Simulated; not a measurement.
# AlCO (quartet): PBE, r2SCAN, PBE0, B3LYP, wB97M-V, B2PLYP over vertical spin and charge gaps, cc-pVTZ, part 2 of 3

Gaussian basis; cc-pVTZ, all electrons in the functionals, frozen cores in the correlation of double hybrids and RPA.

### Step 16. PBE0, charge 1, quintet

File in.yaml:

```yaml
crystal:
  periodic: [false, false, false]
  atoms:
    - {symbol: Al, position_ang: [0.000000, 0.000000, 1.602200]}
    - {symbol: O, position_ang: [0.000000, 0.000000, -0.213200]}
    - {symbol: C, position_ang: [0.000000, 0.000000, -1.389000]}
basis:
  gaussian: {orbitals: cc-pVTZ}
total_charge: 1
magnetization: {spin_polarized: true, initial_magnetization: 4}
hamiltonian: {xc: {name: PBE0}}
output: {forces: true, orbitals: {seedname: orbitals}}
```

Started as:

```bash
> dft run in.yaml --threads 2 --pin off --events-out ev --progress --plain --max-ram 15360MiB --backend cuda --devices 0, --max-vram 18GiB
```

Log (excerpt; [...] marks lines left out):

```text
Functional definition: PBE0
  name "PBE0"
  cite "Adamo & Barone, J. Chem. Phys. 110, 6158 (1999) doi:10.1063/1.478522"
  cite "Perdew, Burke & Ernzerhof, Phys. Rev. Lett. 77, 3865 (1996) doi:10.1103/PhysRevLett.77.3865"
  parent pbe
[...]
625 factors; their error is unknown
[...]
mean field -9659.66146162 eV, -354.9860111609 hartree, gradient 2.7e-5 eV, S^2 6.024712; 1 other end points of the search recorded, 0 dependent functions left out
[...]
reference -9659.66149122 eV, -354.9860122485 hartree; 15, 11 occupied and 79, 83 virtual orbitals, 625 factors
Total energy: -9659.66149122 eV, -354.9860122485 hartree
Atom 0 at     0.000000     0.000000     1.602200 Å, force    -0.000000    -0.000000    -2.282094 eV/Å
Atom 1 at     0.000000     0.000000    -0.213200 Å, force     0.000000     0.000000     7.642153 eV/Å
Atom 2 at     0.000000     0.000000    -1.389000 Å, force     0.000000    -0.000000    -5.360059 eV/Å
Dipole moment:    -0.000000     0.000000     0.656548 e Å
```

Wall time 2.2 s (1 × H100 (card shared with other runs) with 2 threads of AMD EPYC 7R13, shared host); peak host memory 0.8 GiB.

From the report: ⟨S²⟩ of the determinant 6.025 (pure quintet: 6.00).

From charge 0, quartet: +1030.1 kJ/mol.

### Step 17. B3LYP, charge 0, quartet

File in.yaml:

```yaml
crystal:
  periodic: [false, false, false]
  atoms:
    - {symbol: Al, position_ang: [0.000000, 0.000000, 1.602200]}
    - {symbol: O, position_ang: [0.000000, 0.000000, -0.213200]}
    - {symbol: C, position_ang: [0.000000, 0.000000, -1.389000]}
basis:
  gaussian: {orbitals: cc-pVTZ}
magnetization: {spin_polarized: true, initial_magnetization: 3}
hamiltonian: {xc: {name: B3LYP}}
```

Same command.

Log (excerpt; [...] marks lines left out):

```text
Functional definition: B3LYP
  name "B3LYP"
  cite "Stephens, Devlin, Chabalowski & Frisch, J. Phys. Chem. 98, 11623 (1994) doi:10.1021/j100096a001"
  cite "Becke, Phys. Rev. A 38, 3098 (1988) doi:10.1103/PhysRevA.38.3098"
  cite "Lee, Yang & Parr, Phys. Rev. B 37, 785 (1988) doi:10.1103/PhysRevB.37.785"
  cite "Vosko, Wilk & Nusair, Can. J. Phys. 58, 1200 (1980) doi:10.1139/p80-159"
[...]
616 factors; their error is unknown
[...]
mean field -9677.36603119 eV, -355.6366420920 hartree, gradient 3.0e-5 eV, S^2 3.757118; 1 other end points of the search recorded, 0 dependent functions left out
reference -9677.36623861 eV, -355.6366497146 hartree; 15, 12 occupied and 79, 82 virtual orbitals, 616 factors
Total energy: -9677.36623861 eV, -355.6366497146 hartree
```

Wall time 1.3 s (1 × H100 (card shared with other runs) with 2 threads of AMD EPYC 7R13, shared host); peak host memory 0.79 GiB.

From the report: ⟨S²⟩ of the determinant 3.757 (pure quartet: 3.75).

### Step 18. B3LYP, charge 0, doublet

Edit in.yaml of step 17 so:

```diff
@@ -8,3 +8,3 @@
   gaussian: {orbitals: cc-pVTZ}
-magnetization: {spin_polarized: true, initial_magnetization: 3}
+magnetization: {spin_polarized: true, initial_magnetization: 1}
 hamiltonian: {xc: {name: B3LYP}}
```

Same command.

Log (excerpt; [...] marks lines left out):

```text
Functional definition: B3LYP
  name "B3LYP"
  cite "Stephens, Devlin, Chabalowski & Frisch, J. Phys. Chem. 98, 11623 (1994) doi:10.1021/j100096a001"
  cite "Becke, Phys. Rev. A 38, 3098 (1988) doi:10.1103/PhysRevA.38.3098"
  cite "Lee, Yang & Parr, Phys. Rev. B 37, 785 (1988) doi:10.1103/PhysRevB.37.785"
  cite "Vosko, Wilk & Nusair, Can. J. Phys. 58, 1200 (1980) doi:10.1139/p80-159"
[...]
616 factors; their error is unknown
[...]
mean field -9680.09414960 eV, -355.7368985942 hartree, gradient 3.9e-5 eV, S^2 0.756497; 1 other end points of the search recorded, 0 dependent functions left out
reference -9680.09435160 eV, -355.7369060178 hartree; 14, 13 occupied and 80, 81 virtual orbitals, 616 factors
Total energy: -9680.09435160 eV, -355.7369060178 hartree
```

Wall time 3.3 s (1 × H100 (card shared with other runs) with 2 threads of AMD EPYC 7R13, shared host); peak host memory 0.79 GiB.

From the report: ⟨S²⟩ of the determinant 0.756 (pure doublet: 0.75).

From charge 0, quartet: -263.2 kJ/mol.

### Step 19. B3LYP, charge 0, sextet

Edit in.yaml of step 18 so:

```diff
@@ -8,3 +8,3 @@
   gaussian: {orbitals: cc-pVTZ}
-magnetization: {spin_polarized: true, initial_magnetization: 1}
+magnetization: {spin_polarized: true, initial_magnetization: 5}
 hamiltonian: {xc: {name: B3LYP}}
```

Same command.

Log (excerpt; [...] marks lines left out):

```text
Functional definition: B3LYP
  name "B3LYP"
  cite "Stephens, Devlin, Chabalowski & Frisch, J. Phys. Chem. 98, 11623 (1994) doi:10.1021/j100096a001"
  cite "Becke, Phys. Rev. A 38, 3098 (1988) doi:10.1103/PhysRevA.38.3098"
  cite "Lee, Yang & Parr, Phys. Rev. B 37, 785 (1988) doi:10.1103/PhysRevB.37.785"
  cite "Vosko, Wilk & Nusair, Can. J. Phys. 58, 1200 (1980) doi:10.1139/p80-159"
[...]
616 factors; their error is unknown
[...]
mean field -9672.22360839 eV, -355.4476615398 hartree, gradient 4.9e-5 eV, S^2 8.760341; 1 other end points of the search recorded, 0 dependent functions left out
reference -9672.22380313 eV, -355.4476686964 hartree; 16, 11 occupied and 78, 83 virtual orbitals, 616 factors
Total energy: -9672.22380313 eV, -355.4476686964 hartree
```

It took 1.4 s on 1 × H100 (card shared with other runs) with 2 threads of AMD EPYC 7R13, shared host; peak host memory 0.79 GiB.

From the report: ⟨S²⟩ of the determinant 8.760 (pure sextet: 8.75).

From charge 0, quartet: +496.2 kJ/mol.

### Step 20. B3LYP, charge 1, triplet

Edit in.yaml of step 19 so:

```diff
@@ -8,3 +8,4 @@
   gaussian: {orbitals: cc-pVTZ}
-magnetization: {spin_polarized: true, initial_magnetization: 5}
+total_charge: 1
+magnetization: {spin_polarized: true, initial_magnetization: 2}
 hamiltonian: {xc: {name: B3LYP}}
```

Same command.

Log (excerpt; [...] marks lines left out):

```text
Functional definition: B3LYP
  name "B3LYP"
  cite "Stephens, Devlin, Chabalowski & Frisch, J. Phys. Chem. 98, 11623 (1994) doi:10.1021/j100096a001"
  cite "Becke, Phys. Rev. A 38, 3098 (1988) doi:10.1103/PhysRevA.38.3098"
  cite "Lee, Yang & Parr, Phys. Rev. B 37, 785 (1988) doi:10.1103/PhysRevB.37.785"
  cite "Vosko, Wilk & Nusair, Can. J. Phys. 58, 1200 (1980) doi:10.1139/p80-159"
[...]
616 factors; their error is unknown
[...]
mean field -9670.72292317 eV, -355.3925123750 hartree, gradient 2.5e-5 eV, S^2 2.003416; 4 other end points of the search recorded, 0 dependent functions left out
reference -9670.72311848 eV, -355.3925195525 hartree; 14, 12 occupied and 80, 82 virtual orbitals, 616 factors
Total energy: -9670.72311848 eV, -355.3925195525 hartree
```

Wall time 4.6 s (1 × H100 (card shared with other runs) with 2 threads of AMD EPYC 7R13, shared host); peak host memory 0.79 GiB.

From the report: ⟨S²⟩ of the determinant 2.003 (pure triplet: 2.00).

From charge 0, quartet: +641.0 kJ/mol.

### Step 21. B3LYP, charge 1, quintet

Edit in.yaml of step 20 so:

```diff
@@ -9,3 +9,3 @@
 total_charge: 1
-magnetization: {spin_polarized: true, initial_magnetization: 2}
+magnetization: {spin_polarized: true, initial_magnetization: 4}
 hamiltonian: {xc: {name: B3LYP}}
```

The command is unchanged.

Log (excerpt; [...] marks lines left out):

```text
Functional definition: B3LYP
  name "B3LYP"
  cite "Stephens, Devlin, Chabalowski & Frisch, J. Phys. Chem. 98, 11623 (1994) doi:10.1021/j100096a001"
  cite "Becke, Phys. Rev. A 38, 3098 (1988) doi:10.1103/PhysRevA.38.3098"
  cite "Lee, Yang & Parr, Phys. Rev. B 37, 785 (1988) doi:10.1103/PhysRevB.37.785"
  cite "Vosko, Wilk & Nusair, Can. J. Phys. 58, 1200 (1980) doi:10.1139/p80-159"
[...]
616 factors; their error is unknown
[...]
mean field -9666.50898481 eV, -355.2376529965 hartree, gradient 2.8e-5 eV, S^2 6.016701; 1 other end points of the search recorded, 0 dependent functions left out
reference -9666.50919217 eV, -355.2376606171 hartree; 15, 11 occupied and 79, 83 virtual orbitals, 616 factors
Total energy: -9666.50919217 eV, -355.2376606171 hartree
```

Run time: 1.6 s. Hardware: 1 × H100 (card shared with other runs) with 2 threads of AMD EPYC 7R13, shared host; peak host memory 0.78 GiB.

From the report: ⟨S²⟩ of the determinant 6.017 (pure quintet: 6.00).

From charge 0, quartet: +1047.5 kJ/mol.

### Step 22. wB97M-V, charge 0, quartet

Edit in.yaml of step 21 so:

```diff
@@ -8,4 +8,4 @@
   gaussian: {orbitals: cc-pVTZ}
-total_charge: 1
-magnetization: {spin_polarized: true, initial_magnetization: 4}
-hamiltonian: {xc: {name: B3LYP}}
+magnetization: {spin_polarized: true, initial_magnetization: 3}
+hamiltonian: {xc: {name: wB97M-V}}
+output: {orbitals: {seedname: orbitals}}
```

The command is unchanged.

Log (excerpt; [...] marks lines left out):

```text
Functional definition: wB97M-V
  name "wB97M-V"
  cite "Mardirossian & Head-Gordon, J. Chem. Phys. 144, 214110 (2016) doi:10.1063/1.4952647"
  cite "Becke, J. Chem. Phys. 107, 8554 (1997) doi:10.1063/1.475007"
  cite "Vydrov & Van Voorhis, J. Chem. Phys. 133, 244103 (2010) doi:10.1063/1.3521275"
  # Of w^i u^j: cxij and so on, Table III.
[...]
  gx(w, u) = 1 - cx + cx01*u + cx10*w
[...]
      + integral(e_c_pw_mod_opposite_spin*gos(b97_w_opposite, b97_u_opposite)) + vv10(b, c)
604 factors; their error is unknown
129 factors; integrals over basis functions are off by at most 7.2e-5 eV
[...]
mean field -9675.23458155 eV, -355.5583127625 hartree, gradient 1.9e-5 eV, S^2 3.758173; 1 other end points of the search recorded, 0 dependent functions left out
reference -9675.23461431 eV, -355.5583139664 hartree; 15, 12 occupied and 79, 82 virtual orbitals, 604 factors
Total energy: -9675.23461431 eV, -355.5583139664 hartree
```

Wall time 6.5 s (1 × H100 (card shared with other runs) with 2 threads of AMD EPYC 7R13, shared host); peak host memory 0.85 GiB.

From the report: ⟨S²⟩ of the determinant 3.758 (pure quartet: 3.75).

### Step 23. wB97M-V, charge 0, doublet

Edit in.yaml of step 22 so:

```diff
@@ -8,3 +8,3 @@
   gaussian: {orbitals: cc-pVTZ}
-magnetization: {spin_polarized: true, initial_magnetization: 3}
+magnetization: {spin_polarized: true, initial_magnetization: 1}
 hamiltonian: {xc: {name: wB97M-V}}
```

Same command.

Log (excerpt; [...] marks lines left out):

```text
Functional definition: wB97M-V
  name "wB97M-V"
  cite "Mardirossian & Head-Gordon, J. Chem. Phys. 144, 214110 (2016) doi:10.1063/1.4952647"
  cite "Becke, J. Chem. Phys. 107, 8554 (1997) doi:10.1063/1.475007"
  cite "Vydrov & Van Voorhis, J. Chem. Phys. 133, 244103 (2010) doi:10.1063/1.3521275"
  # Of w^i u^j: cxij and so on, Table III.
[...]
  gx(w, u) = 1 - cx + cx01*u + cx10*w
[...]
      + integral(e_c_pw_mod_opposite_spin*gos(b97_w_opposite, b97_u_opposite)) + vv10(b, c)
604 factors; their error is unknown
129 factors; integrals over basis functions are off by at most 7.2e-5 eV
[...]
mean field -9678.29666481 eV, -355.6708422468 hartree, gradient 2.7e-5 eV, S^2 0.755164; 1 other end points of the search recorded, 0 dependent functions left out
reference -9678.29669915 eV, -355.6708435086 hartree; 14, 13 occupied and 80, 81 virtual orbitals, 604 factors
Total energy: -9678.29669915 eV, -355.6708435086 hartree
```

It took 1.8 s on 1 × H100 (card shared with other runs) with 2 threads of AMD EPYC 7R13, shared host; peak host memory 0.85 GiB.

From the report: ⟨S²⟩ of the determinant 0.755 (pure doublet: 0.75).

From charge 0, quartet: -295.4 kJ/mol.

### Step 24. wB97M-V, charge 0, sextet

Edit in.yaml of step 23 so:

```diff
@@ -8,4 +8,4 @@
   gaussian: {orbitals: cc-pVTZ}
-magnetization: {spin_polarized: true, initial_magnetization: 1}
+magnetization: {spin_polarized: true, initial_magnetization: 5}
 hamiltonian: {xc: {name: wB97M-V}}
-output: {orbitals: {seedname: orbitals}}
+output: {forces: true, orbitals: {seedname: orbitals}}
```

Launched as before.

Log:

```text
Functional definition: wB97M-V
  name "wB97M-V"
  cite "Mardirossian & Head-Gordon, J. Chem. Phys. 144, 214110 (2016) doi:10.1063/1.4952647"
  cite "Becke, J. Chem. Phys. 107, 8554 (1997) doi:10.1063/1.475007"
  cite "Vydrov & Van Voorhis, J. Chem. Phys. 133, 244103 (2010) doi:10.1063/1.3521275"
  # Of w^i u^j: cxij and so on, Table III.
  parameter omega = 0.3/bohr
  parameter cx = 0.15
  parameter cx01 = 1.007
  parameter cx10 = 0.259
  parameter css00 = 0.443
  parameter css04 = -1.437
  parameter css10 = -4.535
  parameter css20 = -3.390
  parameter css43 = 4.278
  parameter cos00 = 1.000
  parameter cos10 = 1.358
  parameter cos20 = 2.924
  parameter cos21 = -8.812
  parameter cos60 = -1.390
  parameter cos61 = 9.142
  parameter b = 6.0
  parameter c = 0.01
  gx(w, u) = 1 - cx + cx01*u + cx10*w
  gss(w, u) = css00 + css04*u^4 + css10*w + css20*w^2 + css43*w^4*u^3
  gos(w, u) = cos00 + cos10*w + (cos20 + cos21*u)*w^2 + (cos60 + cos61*u)*w^6
  exchange = spin_sum(e_x_unif_sr(omega)*gx(b97_w, b97_u_x)) + cx*exact_x_sr(omega) + exact_x_lr(omega)
  correlation = spin_sum(e_c_pw_mod_same_spin*gss(b97_w, b97_u_same))
      + integral(e_c_pw_mod_opposite_spin*gos(b97_w_opposite, b97_u_opposite)) + vv10(b, c)
604 factors; their error is unknown
129 factors; integrals over basis functions are off by at most 7.2e-5 eV
mean field evaluation 1: about -9666.3592 eV, gradient 2.7e1 eV
mean field evaluation 2: about -9666.2383 eV, gradient 3.3e1 eV
mean field evaluation 4: about -9669.9483 eV, gradient 1.7e0 eV
mean field evaluation 8: about -9669.9963 eV, gradient 1.6e-1 eV
mean field evaluation 16: about -9670.0038 eV, gradient 1.6e-4 eV
mean field -9670.00382344 eV, -355.3660859476 hartree, gradient 3.5e-5 eV, S^2 8.763184; 0 other end points of the search recorded, 0 dependent functions left out
the calculation of the forces begins
reference -9670.00385615 eV, -355.3660871496 hartree; 16, 11 occupied and 78, 83 virtual orbitals, 604 factors
Total energy: -9670.00385615 eV, -355.3660871496 hartree
Atom 0 at     0.000000     0.000000     1.602200 Å, force     0.000000    -0.000000    -1.412392 eV/Å
Atom 1 at     0.000000     0.000000    -0.213200 Å, force    -0.000000    -0.000000     9.465972 eV/Å
Atom 2 at     0.000000     0.000000    -1.389000 Å, force     0.000000     0.000000    -8.053580 eV/Å
Dipole moment:    -0.000000     0.000000     0.218491 e Å
```

It took 2 s on 1 × H100 (card shared with other runs) with 2 threads of AMD EPYC 7R13, shared host; peak host memory 0.85 GiB.

From the report: ⟨S²⟩ of the determinant 8.763 (pure sextet: 8.75).

From charge 0, quartet: +504.7 kJ/mol.

### Step 25. wB97M-V, charge 1, triplet

Edit in.yaml of step 24 so:

```diff
@@ -8,3 +8,4 @@
   gaussian: {orbitals: cc-pVTZ}
-magnetization: {spin_polarized: true, initial_magnetization: 5}
+total_charge: 1
+magnetization: {spin_polarized: true, initial_magnetization: 2}
 hamiltonian: {xc: {name: wB97M-V}}
```

Launched as before.

Log:

```text
Functional definition: wB97M-V
  name "wB97M-V"
  cite "Mardirossian & Head-Gordon, J. Chem. Phys. 144, 214110 (2016) doi:10.1063/1.4952647"
  cite "Becke, J. Chem. Phys. 107, 8554 (1997) doi:10.1063/1.475007"
  cite "Vydrov & Van Voorhis, J. Chem. Phys. 133, 244103 (2010) doi:10.1063/1.3521275"
  # Of w^i u^j: cxij and so on, Table III.
  parameter omega = 0.3/bohr
  parameter cx = 0.15
  parameter cx01 = 1.007
  parameter cx10 = 0.259
  parameter css00 = 0.443
  parameter css04 = -1.437
  parameter css10 = -4.535
  parameter css20 = -3.390
  parameter css43 = 4.278
  parameter cos00 = 1.000
  parameter cos10 = 1.358
  parameter cos20 = 2.924
  parameter cos21 = -8.812
  parameter cos60 = -1.390
  parameter cos61 = 9.142
  parameter b = 6.0
  parameter c = 0.01
  gx(w, u) = 1 - cx + cx01*u + cx10*w
  gss(w, u) = css00 + css04*u^4 + css10*w + css20*w^2 + css43*w^4*u^3
  gos(w, u) = cos00 + cos10*w + (cos20 + cos21*u)*w^2 + (cos60 + cos61*u)*w^6
  exchange = spin_sum(e_x_unif_sr(omega)*gx(b97_w, b97_u_x)) + cx*exact_x_sr(omega) + exact_x_lr(omega)
  correlation = spin_sum(e_c_pw_mod_same_spin*gss(b97_w, b97_u_same))
      + integral(e_c_pw_mod_opposite_spin*gos(b97_w_opposite, b97_u_opposite)) + vv10(b, c)
604 factors; their error is unknown
129 factors; integrals over basis functions are off by at most 7.2e-5 eV
mean field evaluation 1: about -9654.8568 eV, gradient 6.0e1 eV
mean field evaluation 2: about -9627.2805 eV, gradient 9.7e1 eV
mean field evaluation 4: about -9668.1419 eV, gradient 8.2e0 eV
mean field evaluation 8: about -9668.9045 eV, gradient 4.4e-1 eV
mean field evaluation 16: about -9668.9148 eV, gradient 2.2e-3 eV
mean field -9668.91482294 eV, -355.3260659171 hartree, gradient 2.4e-5 eV, S^2 2.003130; 0 other end points of the search recorded, 0 dependent functions left out
the calculation of the forces begins
reference -9668.91485908 eV, -355.3260672453 hartree; 14, 12 occupied and 80, 82 virtual orbitals, 604 factors
Total energy: -9668.91485908 eV, -355.3260672453 hartree
Atom 0 at     0.000000     0.000000     1.602200 Å, force    -0.000000     0.000000     0.459549 eV/Å
Atom 1 at     0.000000     0.000000    -0.213200 Å, force     0.000000    -0.000000    -1.116482 eV/Å
Atom 2 at     0.000000     0.000000    -1.389000 Å, force    -0.000000     0.000000     0.656933 eV/Å
Dipole moment:    -0.000000     0.000000     0.674548 e Å
```

Wall time 4.2 s (1 × H100 (card shared with other runs) with 2 threads of AMD EPYC 7R13, shared host); peak host memory 0.85 GiB.

From the report: ⟨S²⟩ of the determinant 2.003 (pure triplet: 2.00).

From charge 0, quartet: +609.8 kJ/mol.

### Step 26. wB97M-V, charge 1, quintet

Edit in.yaml of step 25 so:

```diff
@@ -9,3 +9,3 @@
 total_charge: 1
-magnetization: {spin_polarized: true, initial_magnetization: 2}
+magnetization: {spin_polarized: true, initial_magnetization: 4}
 hamiltonian: {xc: {name: wB97M-V}}
```

Same command.

Log:

```text
Functional definition: wB97M-V
  name "wB97M-V"
  cite "Mardirossian & Head-Gordon, J. Chem. Phys. 144, 214110 (2016) doi:10.1063/1.4952647"
  cite "Becke, J. Chem. Phys. 107, 8554 (1997) doi:10.1063/1.475007"
  cite "Vydrov & Van Voorhis, J. Chem. Phys. 133, 244103 (2010) doi:10.1063/1.3521275"
  # Of w^i u^j: cxij and so on, Table III.
  parameter omega = 0.3/bohr
  parameter cx = 0.15
  parameter cx01 = 1.007
  parameter cx10 = 0.259
  parameter css00 = 0.443
  parameter css04 = -1.437
  parameter css10 = -4.535
  parameter css20 = -3.390
  parameter css43 = 4.278
  parameter cos00 = 1.000
  parameter cos10 = 1.358
  parameter cos20 = 2.924
  parameter cos21 = -8.812
  parameter cos60 = -1.390
  parameter cos61 = 9.142
  parameter b = 6.0
  parameter c = 0.01
  gx(w, u) = 1 - cx + cx01*u + cx10*w
  gss(w, u) = css00 + css04*u^4 + css10*w + css20*w^2 + css43*w^4*u^3
  gos(w, u) = cos00 + cos10*w + (cos20 + cos21*u)*w^2 + (cos60 + cos61*u)*w^6
  exchange = spin_sum(e_x_unif_sr(omega)*gx(b97_w, b97_u_x)) + cx*exact_x_sr(omega) + exact_x_lr(omega)
  correlation = spin_sum(e_c_pw_mod_same_spin*gss(b97_w, b97_u_same))
      + integral(e_c_pw_mod_opposite_spin*gos(b97_w_opposite, b97_u_opposite)) + vv10(b, c)
604 factors; their error is unknown
129 factors; integrals over basis functions are off by at most 7.2e-5 eV
mean field evaluation 1: about -9649.7051 eV, gradient 6.1e1 eV
mean field evaluation 2: about -9586.9802 eV, gradient 1.1e2 eV
mean field evaluation 4: about -9664.2150 eV, gradient 4.8e0 eV
mean field evaluation 8: about -9664.4049 eV, gradient 1.2e-1 eV
mean field evaluation 16: about -9664.4122 eV, gradient 3.2e-4 eV
mean field evaluation 32: about -9664.4122 eV, gradient 2.7e-5 eV
mean field -9664.41217084 eV, -355.1605965047 hartree, gradient 2.7e-5 eV, S^2 6.023164; 1 other end points of the search recorded, 0 dependent functions left out
the calculation of the forces begins
reference -9664.41220728 eV, -355.1605978438 hartree; 15, 11 occupied and 79, 83 virtual orbitals, 604 factors
Total energy: -9664.41220728 eV, -355.1605978438 hartree
Atom 0 at     0.000000     0.000000     1.602200 Å, force    -0.000000    -0.000000    -2.653017 eV/Å
Atom 1 at     0.000000     0.000000    -0.213200 Å, force     0.000000    -0.000000     8.725962 eV/Å
Atom 2 at     0.000000     0.000000    -1.389000 Å, force    -0.000000     0.000000    -6.072944 eV/Å
Dipole moment:    -0.000000     0.000000     0.814085 e Å
```

Wall time 3.1 s (1 × H100 (card shared with other runs) with 2 threads of AMD EPYC 7R13, shared host); peak host memory 0.85 GiB.

From the report: ⟨S²⟩ of the determinant 6.023 (pure quintet: 6.00).

From charge 0, quartet: +1044.2 kJ/mol.

### Step 27. B2PLYP, charge 0, quartet

File in.yaml:

```yaml
crystal:
  periodic: [false, false, false]
  atoms:
    - {symbol: Al, position_ang: [0.000000, 0.000000, 1.602200]}
    - {symbol: O, position_ang: [0.000000, 0.000000, -0.213200]}
    - {symbol: C, position_ang: [0.000000, 0.000000, -1.389000]}
basis:
  gaussian: {orbitals: cc-pVTZ}
magnetization: {spin_polarized: true, initial_magnetization: 3}
hamiltonian: {xc: {name: B2PLYP}}
correlation: {electrons: outside_noble_gas}
```

Launched as before.

Log (excerpt; [...] marks lines left out):

```text
Functional definition: B2PLYP
  name "B2PLYP"
  cite "Grimme, J. Chem. Phys. 124, 034108 (2006) doi:10.1063/1.2148954"
  cite "Becke, Phys. Rev. A 38, 3098 (1988) doi:10.1103/PhysRevA.38.3098"
  cite "Lee, Yang & Parr, Phys. Rev. B 37, 785 (1988) doi:10.1103/PhysRevB.37.785"
[...]
585 factors; integrals over basis functions are off by at most 1.3e-3 eV
[...]
mean field -9667.93401328 eV, -355.2900218271 hartree, gradient 2.0e-7 eV, S^2 3.764314; 4 other end points of the search recorded, 0 dependent functions left out
7 core orbitals not correlated: weight in the atoms' cores, before any rotation towards them, 1.000 or more for the frozen orbitals, at most 0.000 for the correlated occupied ones
reference -9667.93414583 eV, -355.2900266983 hartree; 8, 5 occupied and 79, 82 virtual orbitals, 585 factors
second order -13.21719120 eV of doubles, -0.00000000 eV of singles
Total energy: -9671.50278746 eV, -355.4211718590 hartree
```

Run time: 2.9 s. Hardware: 1 × H100 (card shared with other runs) with 2 threads of AMD EPYC 7R13, shared host; peak host memory 0.77 GiB.

From the report: ⟨S²⟩ of the determinant 3.764 (pure quartet: 3.75).

[end of part 2 of 3]
